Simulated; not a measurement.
# SiH3O (doublet): correlated methods under varied settings at distance Si1–O2 = 2.071 Å

What do other methods and options give for SiH3O (doublet) at this geometry, and how long do they take?

Method: the settings change from run to run; program: unnamed code, Gaussian basis.

26 further runs of the same task are left out: 1 for a mislabelled method, 1 for a known fault of the program, 20 that didn't finish, 4 set aside as unsound or not needed.

**1. The geometry**

The geometry derives from a PBE0/def2-TZVP stationary point (not a proven minimum). One bond is set to the value named and the two fragments are kept rigid.

5 atoms, charge 0, spin multiplicity 2.

Atoms are counted from 1 here; the program's logs count them from 0.

Bond lengths: Si1–H3 1.493 Å, Si1–H4 1.485 Å, Si1–H5 1.485 Å. Angles: H3–Si1–H4 110.4°, H3–Si1–H5 110.4°, H4–Si1–H5 110.2°.

**2. MP2 on ROHF/cc-pVDZ**

in.yaml

```yaml
crystal:
  periodic: [false, false, false]
  atoms:
    - {symbol: Si, position_ang: [0.006259, 0.000000, 0.673220]}
    - {symbol: O, position_ang: [-0.026253, 0.000002, -1.397525]}
    - {symbol: H, position_ang: [1.478468, -0.000114, 0.923626]}
    - {symbol: H, position_ang: [-0.617982, 1.217950, 1.250516]}
    - {symbol: H, position_ang: [-0.618170, -1.217854, 1.250516]}
basis:
  gaussian: {orbitals: cc-pVDZ, point_charges: [{charge: -1.00, position_ang: [5.359, -0.368, 0.003]}]}
magnetization: {spin_polarized: false, initial_magnetization: 1}
correlation: {method: mp2, electrons: valence}
```

Command:

```
$ dft run in.yaml --threads 1 --pin off --events-out ev --progress --plain --max-ram 2393MiB
```

Standard output:

```text
Functional definition: HF
  name "HF"
  cite "Fock, Z. Phys. 61, 126 (1930) doi:10.1007/BF01340294"
  parent pbe
  exchange = exact_x
  correlation = 0
440 factors; integrals over basis functions are off by at most 1.2e-3 eV
mean field evaluation 1: about -9937.1424 eV, gradient 3.8e1 eV
mean field evaluation 2: about -9937.1614 eV, gradient 3.8e1 eV
mean field evaluation 4: about -9944.5518 eV, gradient 8.2e0 eV
mean field evaluation 8: about -9944.9860 eV, gradient 1.3e0 eV
mean field evaluation 16: about -9945.0119 eV, gradient 7.8e-7 eV
mean field evaluation 32: about -9945.0112 eV, gradient 4.5e-2 eV
mean field evaluation 64: about -9943.2765 eV, gradient 4.8e0 eV
mean field evaluation 96: about -9945.0119 eV, gradient 5.7e-3 eV
mean field -9945.01190485 eV, -365.4724465319 hartree, gradient 1.9e-6 eV, S^2 0.750000; 7 other end points of the search recorded, 0 dependent functions left out
mean field evaluation 128: about -9945.1384 eV, gradient 1.7e-2 eV
mean field evaluation 160: about -9945.0917 eV, gradient 1.5e-1 eV
mean field evaluation 192: about -9945.0520 eV, gradient 1.3e-1 eV
6 core orbitals not correlated: weight in the atoms' cores, before any rotation towards them, 1.000 or more for the frozen orbitals, at most 0.000 for the correlated occupied ones
reference -9945.01190485 eV, -365.4724465319 hartree; 7, 6 occupied and 34, 35 virtual orbitals, 440 factors
second order -6.82213125 eV of doubles, -0.07317424 eV of singles
Total energy: -9951.90721034 eV, -365.7258443348 hartree
```

Run time: 1.6 s. Hardware: 1 thread of Arm Neoverse V1, shared host.

**3. CCSD on UHF/STO-3G**

in.yaml: that of step 2 with these lines changed.

```diff
@@ -9,4 +9,6 @@
 basis:
-  gaussian: {orbitals: cc-pVDZ, point_charges: [{charge: -1.00, position_ang: [5.359, -0.368, 0.003]}]}
-magnetization: {spin_polarized: false, initial_magnetization: 1}
-correlation: {method: mp2, electrons: valence}
+  gaussian: {orbitals: STO-3G}
+magnetization: {spin_polarized: true, initial_magnetization: 1}
+hamiltonian: {pseudopotentials: {relativity: none}}
+correlation: {method: ccsd, electrons: outside_noble_gas}
+scf: {lower_state_search: off}
```

Same command.

Standard output, shortened:

```text
Functional definition: HF
  name "HF"
  cite "Fock, Z. Phys. 61, 126 (1930) doi:10.1007/BF01340294"
  parent pbe
[...]
200 factors; integrals over basis functions are off by at most 3.0e-5 eV
[...]
mean field -9826.62761416 eV, -361.1219040929 hartree, gradient 2.1e-6 eV, S^2 0.996164; 0 other end points of the search recorded, 0 dependent functions left out
6 core orbitals not correlated: weight in the atoms' cores, before any rotation towards them, 1.000 or more for the frozen orbitals, at most 0.000 for the correlated occupied ones
reference -9826.62761416 eV, -361.1219040929 hartree; 7, 6 occupied and 4, 5 virtual orbitals, 200 factors
second order -1.41756790 eV of doubles, -0.00000000 eV of singles
cycle   1  -1.91462533 eV  change   -5.0e-1 eV  update   7.6e-2
[...]
cycle  13  -2.55437603 eV  change    1.0e-5 eV  update   4.1e-6
Total energy: -9829.18199019 eV, -361.2157756806 hartree
Checks for a lower state left out: stability, starts, cluster_reference, orbital_swaps, neighbouring_geometries, increment
```

Run time: 0.21 s. Hardware: 1 thread of Arm Neoverse V1, shared host.

From the report: ⟨S²⟩ of the determinant 0.996 (pure doublet: 0.75); correlation -2.5544 eV; T1 0.042; largest double amplitude 0.15.

**4. BCCD(T) on ROHF/cc-pVDZ**

in.yaml

```yaml
crystal:
  periodic: [false, false, false]
  atoms:
    - {symbol: Si, position_ang: [0.006259, 0.000000, 0.673220]}
    - {symbol: O, position_ang: [-0.026253, 0.000002, -1.397525]}
    - {symbol: H, position_ang: [1.478468, -0.000114, 0.923626]}
    - {symbol: H, position_ang: [-0.617982, 1.217950, 1.250516]}
    - {symbol: H, position_ang: [-0.618170, -1.217854, 1.250516]}
basis:
  gaussian: {orbitals: cc-pVDZ}
magnetization: {spin_polarized: false, initial_magnetization: 1}
correlation: {method: bccd_t, electrons: outside_noble_gas}
scf: {omitted_lower_state_checks: [cluster_reference]}
output: {forces: true}
```

The command is unchanged.

Standard output, shortened:

```text
Functional definition: HF
  name "HF"
  cite "Fock, Z. Phys. 61, 126 (1930) doi:10.1007/BF01340294"
  parent pbe
[...]
440 factors; integrals over basis functions are off by at most 1.2e-3 eV
[...]
mean field -9944.95314381 eV, -365.4702871036 hartree, gradient 2.7e-6 eV, S^2 0.750000; 8 other end points of the search recorded, 0 dependent functions left out
6 core orbitals not correlated: weight in the atoms' cores, before any rotation towards them, 1.000 or more for the frozen orbitals, at most 0.000 for the correlated occupied ones
reference -9944.95314381 eV, -365.4702871036 hartree; 7, 6 occupied and 34, 35 virtual orbitals, 440 factors
second order -6.82440275 eV of doubles, -0.07303225 eV of singles
cycle   1  -7.55224580 eV  change   -6.5e-1 eV  update   8.0e-2
[...]
cycle  24  -7.88033009 eV  change   -2.2e-9 eV  update   2.1e-8
perturbative correction -0.18883409 eV, -0.0069395247 hartree
[...]
the multipliers restart with 30 DIIS vectors
Total energy: -9953.02230798 eV, -365.7668234175 hartree
Atom 0 at     0.006259     0.000000     0.673220 Å, force     0.344100    -0.000027    -3.343460 eV/Å
Atom 1 at    -0.026253     0.000002    -1.397525 Å, force    -0.077086     0.000006     3.780981 eV/Å
Atom 2 at     1.478468    -0.000114     0.923626 Å, force    -0.118426     0.000009    -0.050578 eV/Å
Atom 3 at    -0.617982     1.217950     1.250516 Å, force    -0.074291     0.042647    -0.193471 eV/Å
Atom 4 at    -0.618170    -1.217854     1.250516 Å, force    -0.074297    -0.042636    -0.193471 eV/Å
Dipole moment:    -0.029718     0.000002     0.484616 e Å
Checks for a lower state left out: cluster_reference
```

It took 40 s on 1 thread of Arm Neoverse V1, shared host.

From the report: correlation -8.0692 eV; largest double amplitude 0.05.

**5. All runs side by side**

Where basis and cores are those of an earlier UCCSDT(Q)/cc-pVDZ run (-9953.0730 eV), and the state is the same kind, the miss against it is given.

| level | correlated | functions | energy (eV) | from UCCSDT(Q) (meV) | time |
| --- | --- | --- | --- | --- | --- |
| MP2 on ROHF/cc-pVDZ (beside a point charge) | valence | 47 | -9951.9072 |  | 1.6 s |
| CCSD on UHF/STO-3G | outside noble gas | 17 | -9829.1820 |  | 0.21 s |
| BCCD(T) on ROHF/cc-pVDZ | outside noble gas | 47 | -9953.0223 | 50.7 | 40 s |

**6. Summary of results**

| quantity | value |
| --- | --- |
| runs | 3 |
| quickest | CCSD on UHF/STO-3G, 0.21 s |
| slowest | BCCD(T) on ROHF/cc-pVDZ, 40 s |

What this shows: Total energies in different bases, with other cores or another treatment of relativity can't be set against each other. BCCD(T) on ROHF/cc-pVDZ took 188 times as long as CCSD on UHF/STO-3G; the jobs differ in more than the method.
